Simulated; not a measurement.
Results of LDA (plane waves, PAW) for chalcopyrite ZnSiP2.

Run with plane-wave cutoff 520 eV, 10×10×10 k mesh, Fermi–Dirac smearing 0.01 eV, scalar-relativistic PAW data made under PBE.

Cell (measured lattice):

ZnP₂Si is taken in the tetragonal space group I-42d (No. 122), the chalcopyrite structure, Pearson symbol tI16. Lattice parameters: a = b = 5.399 Å, c = 10.435 Å, α = β = γ = 90.00°. Zn on 4a sees 4 P at 2.361 Å (tetrahedral). Si on 4b has 4 P at 2.265 Å (tetrahedral). P on 8d is coordinated by 2 Si at 2.265 Å and 2 Zn at 2.361 Å (tetrahedral). (Neighbours: up to the widest gap in distance over summed covalent radii, below 1.35, at either atom; cation-cation and far metal-metal contacts left out.)
(The calculation used a cell of 8 atoms; values per cell refer to that cell.)

Task: What does this level give for the band gap?

Result: 
band gap: 1.13 eV (direct)

Measured, for comparison: band gap 2.1 eV (temperature not stated, not corrected to a static lattice, single crystal, optical, our sources range from 2.07 to 2.30; as tabulated in Martinez et al. (2015), arXiv:1506.05371). Computed (rounded) less measured: band gap -0.97 eV (-0.94 eV to -1.17 eV over the range).

Note: cell and atoms aren't relaxed at this level (largest force component 0.06 eV/Å, pressure -3.5 GPa).

Static lattice: no zero-point or thermal effects.
